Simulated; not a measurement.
Rock-salt BaO: properties by level of theory

Reference values: lattice constant a 5.54 Å (measured, 300 K, not corrected to a static lattice; as tabulated in Santana et al. (2016), arXiv:1608.06321); bulk modulus 74.1 GPa (measured, 300 K, not corrected to a static lattice; as tabulated in Santana et al. (2016), arXiv:1608.06321); band gap 4.4 eV (measured, temperature not stated, not corrected to a static lattice; as tabulated in Abedi et al. (2022), arXiv:2211.14644).

```
level (code)            lattice constant a (Å)  bulk modulus B0 (GPa)  band gap (eV)
----------------------  ----------------------  ---------------------  -------------
LDA                             5.434                      …              …
PBEsol+SOC                          …                   77.8           1.89
RPBE                            5.641                   61.4              …
PBEsol-D3(BJ)                   5.441                   83.6           1.73
```

Task: Complete the blanks.

Result: 
- LDA, bulk modulus B0 (GPa): 85.9
- LDA, band gap (eV): 1.91
- PBEsol+SOC, lattice constant a (Å): 5.490
- RPBE, band gap (eV): 2.16

Differences from the reference values (errors of the level alone only where the reference is corrected to a static lattice):

```json
[
 {"level": "LDA", "lattice constant a (%)": "-1.91", "bulk modulus (%)": "+15.9", "band gap (eV)": "-2.49"},
 {"level": "PBEsol+SOC", "lattice constant a (%)": "-0.90", "bulk modulus (%)": "+5.0", "band gap (eV)": "-2.51"},
 {"level": "RPBE", "lattice constant a (%)": "+1.82", "bulk modulus (%)": "-17.1", "band gap (eV)": "-2.24"},
 {"level": "PBEsol-D3(BJ)", "lattice constant a (%)": "-1.79", "bulk modulus (%)": "+12.8", "band gap (eV)": "-2.67"}
]
```

Nearest: lattice constant a, not ranked (reference at room or unstated temperature); bulk modulus, not ranked (reference at room or unstated temperature); band gap, not ranked (one source).

Computed values are for a static lattice. Levels without +SOC have no spin–orbit coupling; where heavier elements are present it shifts gaps, mostly down, and can invert bands.  Band gaps are at the measured cell, but for PBEsol-D3(BJ) at the level's own relaxed cell; lattice constants and bulk moduli are from each level's own equation of state. The program's density-functional and Hartree–Fock values are scalar-relativistic unless marked +SOC, with PAW data made under PBE.

The program's density-functional and Hartree–Fock values are scalar-relativistic unless marked +SOC, with PAW data made under PBE.

Differences are worked out from the printed values.

The computed numbers hold no vibrational or temperature effects.
